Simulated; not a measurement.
# Data sheet: Ta (DFT)

Ta:
```
Ta
1.0
   -1.62636     1.62636     1.62636
    1.62636    -1.62636     1.62636
    1.62636     1.62636    -1.62636
Ta
1
Cartesian
  0.00000   0.00000   0.00000
```

Space group Im-3m (No. 229), bcc (W type); conventional cell a = 3.2527 Å, b = 3.2527 Å, c = 3.2527 Å, α = 90.00°, β = 90.00°, γ = 90.00°.

Method: LDA (plane waves, PAW). Structure relaxed to zero pressure with the same functional. Other levels are named where they apply.

**Cell and energy**

| Quantity | Value |
|---|---|
| Volume per atom | 17.21 Å³ |
| Density | 17.46 g/cm³ |

**Electronic structure**

| Item | Result |
|---|---|
| Electronic character | metallic (no gap) |
| Density of states at the Fermi level | 1.3 states/eV per atom (mean over ±0.08 eV) |

**Mechanics**

| Property | Result |
|---|---|
| Bulk modulus (Birch–Murnaghan fit) | 219 GPa |
| Pressure derivative B′ | 3.8 |
| Elastic constants (relaxed ions, GPa) | C11 = 303, C12 = 176, C44 = 70.5 |
| Mechanical stability | stable (all eigenvalues of C positive) |
| Hill bulk and shear moduli | 218 and 67.6 GPa |
| Young's modulus | 184 GPa |
| Poisson's ratio | 0.36 |
| Debye temperature from the elastic constants | 255 K |

Measured values beside these (the calculation is for a static lattice, so differences also hold thermal and zero-point effects unless the basis says static lattice):

| quantity | measured | LDA | basis and source |
|---|---|---|---|
| a (Å) | 3.299 | 3.253 | static lattice; 0 K; static lattice: zero-point anharmonic expansion removed; as given in Daniel Mejia-Rodriguez, S. B. Trickey, Physical review. B. (2018), arXiv:1807.09216 |
| B₀ (GPa) | 198 | 219 | static lattice; 0 K; corrected for temperature and zero-point phonon effects; as given in H. Levämäki, M. P. J. Punkkinen, K. Kokko et al., Physical Review B (2014), arXiv:1402.3671 |
| C11 (GPa) | 266 | 303 | 0 K or low temperature; 0 K; extrapolated to 0 K; zero-point effects included; as given in Rui Wang, Xiaoxiao Ma, Linfeng Zhang et al., Physical Review Materials (2022), arXiv:2209.12322 |
| C12 (GPa) | 158 | 176 | 0 K or low temperature; 0 K; extrapolated to 0 K; zero-point effects included; as given in Rui Wang, Xiaoxiao Ma, Linfeng Zhang et al., Physical Review Materials (2022), arXiv:2209.12322 |
| C44 (GPa) | 87.4 | 70.5 | 0 K or low temperature; 0 K; extrapolated to 0 K; zero-point effects included; as given in Rui Wang, Xiaoxiao Ma, Linfeng Zhang et al., Physical Review Materials (2022), arXiv:2209.12322 |

The cell was relaxed with LDA under the symmetry of its start. The run is not spin-polarised. As this level gives no gap, shear constants depend on the k-mesh and smearing (Fermi–Dirac, 0.1 eV here). Scalar-relativistic: spin–orbit coupling is off unless named, which matters more the heavier the elements.

Potentials: the earlier of the program's two PAW sets. The files were generated under PBE; for other functionals the program regenerates the frozen cores, and for LDA and PBEsol the local potential too.
